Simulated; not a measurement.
Rhombohedral A7 As

Computed with r²SCAN-D4 (PAW).

Run with plane-wave cutoff 560 eV, 18×18×18 k mesh, Fermi–Dirac smearing 0.05 eV, scalar-relativistic PAW data made under PBE.

Cell (relaxed at this level):

```cif
data_As6
_chemical_formula_sum 'As6'
_space_group_name_H-M_alt 'R-3m :H'
_space_group_IT_number 166
_space_group_name_Hall '-R 3 2"'
_cell_length_a 3.74872
_cell_length_b 3.74872
_cell_length_c 10.90303
_cell_angle_alpha 90.000
_cell_angle_beta 90.000
_cell_angle_gamma 120.000
loop_
_atom_site_label
_atom_site_type_symbol
_atom_site_symmetry_multiplicity
_atom_site_Wyckoff_symbol
_atom_site_fract_x
_atom_site_fract_y
_atom_site_fract_z
_atom_site_occupancy
As1 As 6 c 0.00000 0.00000 0.22514 1
```
(The calculation used a cell of 2 atoms; values per cell refer to that cell.)

| Quantity | Value |
|---|---|
| bulk modulus B0 | 17.6 GPa |
| band gap | none |

Measured, for comparison: bulk modulus 40.8 GPa (copied from a table, unchecked, extrapolated to 0 K and zero-point effects removed; as tabulated in Lejaeghere et al. (2013), arXiv:1204.2733). Computed (rounded) less measured: bulk modulus not scored (unchecked).

Note: the bulk modulus comes from volumes at which shape and atoms were relaxed.

Spin–orbit coupling is not included.

The computed numbers hold no vibrational or temperature effects.

Computing time: around 13 core-minutes (rough).

The program is a first-principles code.
